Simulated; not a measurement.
# BH2+ (triplet): PBE, BLYP, r2SCAN, PBE0 over a scan of the angle H2–B1–H3, aug-cc-pVTZ

How well do these functionals follow the top wave-function level for BH2+ (triplet) over a scan of the angle H2–B1–H3?

Program: an electronic-structure code, Gaussian basis. Level of theory: aug-cc-pVTZ, all electrons in the functionals. These are calculated values, not measurements.

Plan: PBE, BLYP, r2SCAN, PBE0, at 66.8°; 68.5°; 86.2°; 108.3°; 121.0°; 139.8°; 159.8°; 180.0°.

12 further runs of the same task are left out: 2 for a known fault of the program, 7 that didn't finish, 3 set aside as unsound or not needed.

### 1 The geometry

The geometry derives from a PBE0/def2-TZVP stationary point (not a proven minimum). One angle is set to the value named; bond lengths are kept.

3 atoms, charge 1, spin multiplicity 3.

Atoms are counted from 1 here; the program's logs count them from 0.

Bond lengths: B1–H2 1.291 Å, B1–H3 1.291 Å. Angles: H2–B1–H3 66.8°.

Geometry (Å):

```xyz
3
BH2
B     0.0000    0.0000   -0.1694
H     0.0000    0.7106    0.9083
H     0.0000   -0.7106    0.9083
```

No dispersion term is added.

The geometry shown and the zero of energy belong to the point 66.8°. The yardstick, FCI, and other wave-function levels (R restricted, U unrestricted, valence and pair active spaces) come from earlier runs.

### 2 PBE, 66.8°

Contents of in.yaml:

```yaml
crystal:
  periodic: [false, false, false]
  atoms:
    - {symbol: B, position_ang: [0.000000, 0.000000, -0.169375]}
    - {symbol: H, position_ang: [0.000000, 0.710556, 0.908346]}
    - {symbol: H, position_ang: [0.000000, -0.710556, 0.908346]}
basis:
  gaussian: {orbitals: aug-cc-pVTZ}
total_charge: 1
magnetization: {spin_polarized: true, initial_magnetization: 2}
hamiltonian: {xc: {name: PBE}}
output: {orbitals: {seedname: orbitals}}
```

The run is started by

```
$ dft run in.yaml --threads 1 --pin off --events-out ev --progress --plain --max-ram 2393MiB
```

Standard output:

```text
Functional definition: PBE
  name "PBE"
  cite "Perdew, Burke & Ernzerhof, Phys. Rev. Lett. 77, 3865 (1996) doi:10.1103/PhysRevLett.77.3865"
  parent pbe
  parameter kappa = 0.804
  parameter beta = 0.06672455060314922
  exchange = pbe_x(kappa = kappa, mu = beta*pi^2/3)
  correlation = pbe_c(beta = beta)
363 factors; their error is unknown
mean field evaluation 1: about -691.4108 eV, gradient 1.1e1 eV
mean field evaluation 2: about -692.0952 eV, gradient 4.5e0 eV
mean field evaluation 4: about -692.2239 eV, gradient 2.2e-1 eV
mean field evaluation 8: about -692.2117 eV, gradient 1.2e-3 eV
mean field -692.21169204 eV, -25.4383104846 hartree, gradient 3.3e-6 eV, S^2 2.002116; 0 other end points of the search recorded, 0 dependent functions left out
reference -692.21172229 eV, -25.4383115963 hartree; 4, 2 occupied and 88, 90 virtual orbitals, 363 factors
Total energy: -692.21172229 eV, -25.4383115963 hartree
```

Run time: 0.81 s. Hardware: 1 thread of Arm Neoverse V2, shared host.

From the report: ⟨S²⟩ of the determinant 2.002 (pure triplet: 2.00).

### 3 PBE, 68.5°

Contents of in.yaml:

```yaml
crystal:
  periodic: [false, false, false]
  atoms:
    - {symbol: B, position_ang: [0.000000, 0.000000, -0.167695]}
    - {symbol: H, position_ang: [0.000000, 0.726514, 0.899334]}
    - {symbol: H, position_ang: [0.000000, -0.726514, 0.899334]}
basis:
  gaussian: {orbitals: aug-cc-pVTZ}
total_charge: 1
magnetization: {spin_polarized: true, initial_magnetization: 2}
hamiltonian: {xc: {name: PBE}}
output: {orbitals: {seedname: orbitals}}
```

The command is unchanged.

Standard output (excerpt; [...] marks lines left out):

```text
Functional definition: PBE
  name "PBE"
  cite "Perdew, Burke & Ernzerhof, Phys. Rev. Lett. 77, 3865 (1996) doi:10.1103/PhysRevLett.77.3865"
  parent pbe
[...]
363 factors; their error is unknown
[...]
mean field -692.21101371 eV, -25.4382855562 hartree, gradient 2.9e-5 eV, S^2 2.002222; 0 other end points of the search recorded, 0 dependent functions left out
reference -692.21104396 eV, -25.4382866679 hartree; 4, 2 occupied and 88, 90 virtual orbitals, 363 factors
Total energy: -692.21104396 eV, -25.4382866679 hartree
```

It took 0.84 s on 1 thread of Arm Neoverse V2, shared host.

From the report: ⟨S²⟩ of the determinant 2.002 (pure triplet: 2.00).

From 66.8°: 0.0 kcal/mol.

### 4 PBE, 86.2°

Contents of in.yaml:

```yaml
crystal:
  periodic: [false, false, false]
  atoms:
    - {symbol: B, position_ang: [0.000000, 0.000000, -0.148132]}
    - {symbol: H, position_ang: [0.000000, 0.882025, 0.794421]}
    - {symbol: H, position_ang: [0.000000, -0.882025, 0.794421]}
basis:
  gaussian: {orbitals: aug-cc-pVTZ}
total_charge: 1
magnetization: {spin_polarized: true, initial_magnetization: 2}
hamiltonian: {xc: {name: PBE}}
output: {orbitals: {seedname: orbitals}}
```

The command is unchanged.

Standard output (excerpt; [...] marks lines left out):

```text
Functional definition: PBE
  name "PBE"
  cite "Perdew, Burke & Ernzerhof, Phys. Rev. Lett. 77, 3865 (1996) doi:10.1103/PhysRevLett.77.3865"
  parent pbe
[...]
363 factors; their error is unknown
[...]
mean field -692.09532834 eV, -25.4340341974 hartree, gradient 2.0e-5 eV, S^2 2.003221; 0 other end points of the search recorded, 0 dependent functions left out
reference -692.09535863 eV, -25.4340353106 hartree; 4, 2 occupied and 88, 90 virtual orbitals, 363 factors
Total energy: -692.09535863 eV, -25.4340353106 hartree
```

Run time: 0.9 s. Hardware: 1 thread of Arm Neoverse V2, shared host.

From the report: ⟨S²⟩ of the determinant 2.003 (pure triplet: 2.00).

From 66.8°: +2.7 kcal/mol.

### 5 PBE, 108.3°

Contents of in.yaml:

```yaml
crystal:
  periodic: [false, false, false]
  atoms:
    - {symbol: B, position_ang: [0.000000, 0.000000, -0.118817]}
    - {symbol: H, position_ang: [0.000000, 1.046328, 0.637207]}
    - {symbol: H, position_ang: [0.000000, -1.046328, 0.637207]}
basis:
  gaussian: {orbitals: aug-cc-pVTZ}
total_charge: 1
magnetization: {spin_polarized: true, initial_magnetization: 2}
hamiltonian: {xc: {name: PBE}}
output: {orbitals: {seedname: orbitals}}
```

The command is unchanged.

Standard output (excerpt; [...] marks lines left out):

```text
Functional definition: PBE
  name "PBE"
  cite "Perdew, Burke & Ernzerhof, Phys. Rev. Lett. 77, 3865 (1996) doi:10.1103/PhysRevLett.77.3865"
  parent pbe
[...]
363 factors; their error is unknown
[...]
mean field -691.71964274 eV, -25.4202280064 hartree, gradient 1.6e-5 eV, S^2 2.004041; 0 other end points of the search recorded, 0 dependent functions left out
reference -691.71967276 eV, -25.4202291096 hartree; 4, 2 occupied and 88, 90 virtual orbitals, 363 factors
Total energy: -691.71967276 eV, -25.4202291096 hartree
```

Run time: 0.82 s. Hardware: 1 thread of Arm Neoverse V2, shared host.

From the report: ⟨S²⟩ of the determinant 2.004 (pure triplet: 2.00).

From 66.8°: +11.3 kcal/mol.

### 6 PBE, 121.0°

Contents of in.yaml:

```yaml
crystal:
  periodic: [false, false, false]
  atoms:
    - {symbol: B, position_ang: [0.000000, 0.000000, -0.099901]}
    - {symbol: H, position_ang: [0.000000, 1.123526, 0.535760]}
    - {symbol: H, position_ang: [0.000000, -1.123526, 0.535760]}
basis:
  gaussian: {orbitals: aug-cc-pVTZ}
total_charge: 1
magnetization: {spin_polarized: true, initial_magnetization: 2}
hamiltonian: {xc: {name: PBE}}
output: {orbitals: {seedname: orbitals}}
```

Same command.

Standard output (excerpt; [...] marks lines left out):

```text
Functional definition: PBE
  name "PBE"
  cite "Perdew, Burke & Ernzerhof, Phys. Rev. Lett. 77, 3865 (1996) doi:10.1103/PhysRevLett.77.3865"
  parent pbe
[...]
363 factors; their error is unknown
[...]
mean field -691.41916033 eV, -25.4091854812 hartree, gradient 1.8e-5 eV, S^2 2.004182; 0 other end points of the search recorded, 0 dependent functions left out
reference -691.41919001 eV, -25.4091865719 hartree; 4, 2 occupied and 88, 90 virtual orbitals, 363 factors
Total energy: -691.41919001 eV, -25.4091865719 hartree
```

It took 0.82 s on 1 thread of Arm Neoverse V2, shared host.

From the report: ⟨S²⟩ of the determinant 2.004 (pure triplet: 2.00).

From 66.8°: +18.3 kcal/mol.

### 7 PBE, 139.8°

Contents of in.yaml:

```yaml
crystal:
  periodic: [false, false, false]
  atoms:
    - {symbol: B, position_ang: [0.000000, 0.000000, -0.069720]}
    - {symbol: H, position_ang: [0.000000, 1.212259, 0.373904]}
    - {symbol: H, position_ang: [0.000000, -1.212259, 0.373904]}
basis:
  gaussian: {orbitals: aug-cc-pVTZ}
total_charge: 1
magnetization: {spin_polarized: true, initial_magnetization: 2}
hamiltonian: {xc: {name: PBE}}
output: {orbitals: {seedname: orbitals}}
```

Launched as before.

Standard output (excerpt; [...] marks lines left out):

```text
Functional definition: PBE
  name "PBE"
  cite "Perdew, Burke & Ernzerhof, Phys. Rev. Lett. 77, 3865 (1996) doi:10.1103/PhysRevLett.77.3865"
  parent pbe
[...]
363 factors; their error is unknown
[...]
mean field -690.91081055 eV, -25.3905039717 hartree, gradient 1.6e-6 eV, S^2 2.003643; 4 other end points of the search recorded, 0 dependent functions left out
reference -690.91083981 eV, -25.3905050469 hartree; 4, 2 occupied and 88, 90 virtual orbitals, 363 factors
Total energy: -690.91083981 eV, -25.3905050469 hartree
```

Run time: 1.7 s. Hardware: 1 thread of Arm Neoverse V2, shared host.

From the report: ⟨S²⟩ of the determinant 2.004 (pure triplet: 2.00).

From 66.8°: +30.0 kcal/mol.

### 8 PBE, 159.8°

Contents of in.yaml:

```yaml
crystal:
  periodic: [false, false, false]
  atoms:
    - {symbol: B, position_ang: [0.000000, 0.000000, -0.035578]}
    - {symbol: H, position_ang: [0.000000, 1.270877, 0.190800]}
    - {symbol: H, position_ang: [0.000000, -1.270877, 0.190800]}
basis:
  gaussian: {orbitals: aug-cc-pVTZ}
total_charge: 1
magnetization: {spin_polarized: true, initial_magnetization: 2}
hamiltonian: {xc: {name: PBE}}
output: {orbitals: {seedname: orbitals}}
```

Launched as before.

Standard output (excerpt; [...] marks lines left out):

```text
Functional definition: PBE
  name "PBE"
  cite "Perdew, Burke & Ernzerhof, Phys. Rev. Lett. 77, 3865 (1996) doi:10.1103/PhysRevLett.77.3865"
  parent pbe
[...]
363 factors; their error is unknown
[...]
mean field -690.40255639 eV, -25.3718259756 hartree, gradient 3.8e-6 eV, S^2 2.002252; 4 other end points of the search recorded, 0 dependent functions left out
reference -690.40258508 eV, -25.3718270298 hartree; 4, 2 occupied and 88, 90 virtual orbitals, 363 factors
Total energy: -690.40258508 eV, -25.3718270298 hartree
```

Wall time 1.9 s (1 thread of Arm Neoverse V2, shared host).

From the report: ⟨S²⟩ of the determinant 2.002 (pure triplet: 2.00).

From 66.8°: +41.7 kcal/mol.

### 9 PBE, 180.0°

Contents of in.yaml:

```yaml
crystal:
  periodic: [false, false, false]
  atoms:
    - {symbol: B, position_ang: [0.000000, 0.000000, 0.000000]}
    - {symbol: H, position_ang: [0.000000, 0.000000, -1.290881]}
    - {symbol: H, position_ang: [0.000000, 0.000000, 1.290881]}
basis:
  gaussian: {orbitals: aug-cc-pVTZ}
total_charge: 1
magnetization: {spin_polarized: true, initial_magnetization: 2}
hamiltonian: {xc: {name: PBE}}
output: {orbitals: {seedname: orbitals}}
```

The command is unchanged.

Standard output (excerpt; [...] marks lines left out):

```text
Functional definition: PBE
  name "PBE"
  cite "Perdew, Burke & Ernzerhof, Phys. Rev. Lett. 77, 3865 (1996) doi:10.1103/PhysRevLett.77.3865"
  parent pbe
[...]
363 factors; their error is unknown
[...]
mean field -690.17367260 eV, -25.3634146516 hartree, gradient 3.0e-6 eV, S^2 2.001786; 2 other end points of the search recorded, 0 dependent functions left out
reference -690.17370105 eV, -25.3634156970 hartree; 4, 2 occupied and 88, 90 virtual orbitals, 363 factors
Total energy: -690.17370105 eV, -25.3634156970 hartree
```

It took 1.2 s on 1 thread of Arm Neoverse V2, shared host.

From the report: ⟨S²⟩ of the determinant 2.002 (pure triplet: 2.00).

From 66.8°: +47.0 kcal/mol.

### 10 BLYP, 66.8°

Contents of in.yaml:

```yaml
crystal:
  periodic: [false, false, false]
  atoms:
    - {symbol: B, position_ang: [0.000000, 0.000000, -0.169375]}
    - {symbol: H, position_ang: [0.000000, 0.710556, 0.908346]}
    - {symbol: H, position_ang: [0.000000, -0.710556, 0.908346]}
basis:
  gaussian: {orbitals: aug-cc-pVTZ}
total_charge: 1
magnetization: {spin_polarized: true, initial_magnetization: 2}
hamiltonian: {xc: {name: BLYP}}
```

Launched as before.

Standard output (excerpt; [...] marks lines left out):

```text
Functional definition: BLYP
  name "BLYP"
  cite "Becke, Phys. Rev. A 38, 3098 (1988) doi:10.1103/PhysRevA.38.3098"
  cite "Lee, Yang & Parr, Phys. Rev. B 37, 785 (1988) doi:10.1103/PhysRevB.37.785"
[...]
363 factors; their error is unknown
[...]
mean field -693.18076043 eV, -25.4739230911 hartree, gradient 5.8e-5 eV, S^2 2.002342; 0 other end points of the search recorded, 0 dependent functions left out
reference -693.18098228 eV, -25.4739312437 hartree; 4, 2 occupied and 88, 90 virtual orbitals, 363 factors
Total energy: -693.18098228 eV, -25.4739312437 hartree
```

Run time: 0.85 s. Hardware: 1 thread of Arm Neoverse V2, shared host.

From the report: ⟨S²⟩ of the determinant 2.002 (pure triplet: 2.00).

### 11 BLYP, 68.5°

Contents of in.yaml:

```yaml
crystal:
  periodic: [false, false, false]
  atoms:
    - {symbol: B, position_ang: [0.000000, 0.000000, -0.167695]}
    - {symbol: H, position_ang: [0.000000, 0.726514, 0.899334]}
    - {symbol: H, position_ang: [0.000000, -0.726514, 0.899334]}
basis:
  gaussian: {orbitals: aug-cc-pVTZ}
total_charge: 1
magnetization: {spin_polarized: true, initial_magnetization: 2}
hamiltonian: {xc: {name: BLYP}}
```

The command is unchanged.

Standard output (excerpt; [...] marks lines left out):

```text
Functional definition: BLYP
  name "BLYP"
  cite "Becke, Phys. Rev. A 38, 3098 (1988) doi:10.1103/PhysRevA.38.3098"
  cite "Lee, Yang & Parr, Phys. Rev. B 37, 785 (1988) doi:10.1103/PhysRevB.37.785"
[...]
363 factors; their error is unknown
[...]
mean field -693.18430862 eV, -25.4740534846 hartree, gradient 6.0e-5 eV, S^2 2.002453; 0 other end points of the search recorded, 0 dependent functions left out
reference -693.18453060 eV, -25.4740616421 hartree; 4, 2 occupied and 88, 90 virtual orbitals, 363 factors
Total energy: -693.18453060 eV, -25.4740616421 hartree
```

It took 0.82 s on 1 thread of Arm Neoverse V2, shared host.

From the report: ⟨S²⟩ of the determinant 2.002 (pure triplet: 2.00).

From 66.8°: -0.1 kcal/mol.

### 12 BLYP, 86.2°

Contents of in.yaml:

```yaml
crystal:
  periodic: [false, false, false]
  atoms:
    - {symbol: B, position_ang: [0.000000, 0.000000, -0.148132]}
    - {symbol: H, position_ang: [0.000000, 0.882025, 0.794421]}
    - {symbol: H, position_ang: [0.000000, -0.882025, 0.794421]}
basis:
  gaussian: {orbitals: aug-cc-pVTZ}
total_charge: 1
magnetization: {spin_polarized: true, initial_magnetization: 2}
hamiltonian: {xc: {name: BLYP}}
```

Launched as before.

Standard output (excerpt; [...] marks lines left out):

```text
Functional definition: BLYP
  name "BLYP"
  cite "Becke, Phys. Rev. A 38, 3098 (1988) doi:10.1103/PhysRevA.38.3098"
  cite "Lee, Yang & Parr, Phys. Rev. B 37, 785 (1988) doi:10.1103/PhysRevB.37.785"
[...]
363 factors; their error is unknown
[...]
mean field -693.10311174 eV, -25.4710695544 hartree, gradient 1.6e-5 eV, S^2 2.003443; 0 other end points of the search recorded, 0 dependent functions left out
reference -693.10333552 eV, -25.4710777779 hartree; 4, 2 occupied and 88, 90 virtual orbitals, 363 factors
Total energy: -693.10333552 eV, -25.4710777779 hartree
```

Wall time 0.94 s (1 thread of Arm Neoverse V2, shared host).

From the report: ⟨S²⟩ of the determinant 2.003 (pure triplet: 2.00).

From 66.8°: +1.8 kcal/mol.

### 13 BLYP, 108.3°

Contents of in.yaml:

```yaml
crystal:
  periodic: [false, false, false]
  atoms:
    - {symbol: B, position_ang: [0.000000, 0.000000, -0.118817]}
    - {symbol: H, position_ang: [0.000000, 1.046328, 0.637207]}
    - {symbol: H, position_ang: [0.000000, -1.046328, 0.637207]}
basis:
  gaussian: {orbitals: aug-cc-pVTZ}
total_charge: 1
magnetization: {spin_polarized: true, initial_magnetization: 2}
hamiltonian: {xc: {name: BLYP}}
```

The command is unchanged.

Standard output (excerpt; [...] marks lines left out):

```text
Functional definition: BLYP
  name "BLYP"
  cite "Becke, Phys. Rev. A 38, 3098 (1988) doi:10.1103/PhysRevA.38.3098"
  cite "Lee, Yang & Parr, Phys. Rev. B 37, 785 (1988) doi:10.1103/PhysRevB.37.785"
[...]
363 factors; their error is unknown
[...]
mean field -692.75087280 eV, -25.4581250120 hartree, gradient 8.6e-6 eV, S^2 2.004246; 0 other end points of the search recorded, 0 dependent functions left out
reference -692.75109647 eV, -25.4581332316 hartree; 4, 2 occupied and 88, 90 virtual orbitals, 363 factors
Total energy: -692.75109647 eV, -25.4581332316 hartree
```

Wall time 0.94 s (1 thread of Arm Neoverse V2, shared host).

From the report: ⟨S²⟩ of the determinant 2.004 (pure triplet: 2.00).

From 66.8°: +9.9 kcal/mol.

[end of part 1 of 3]
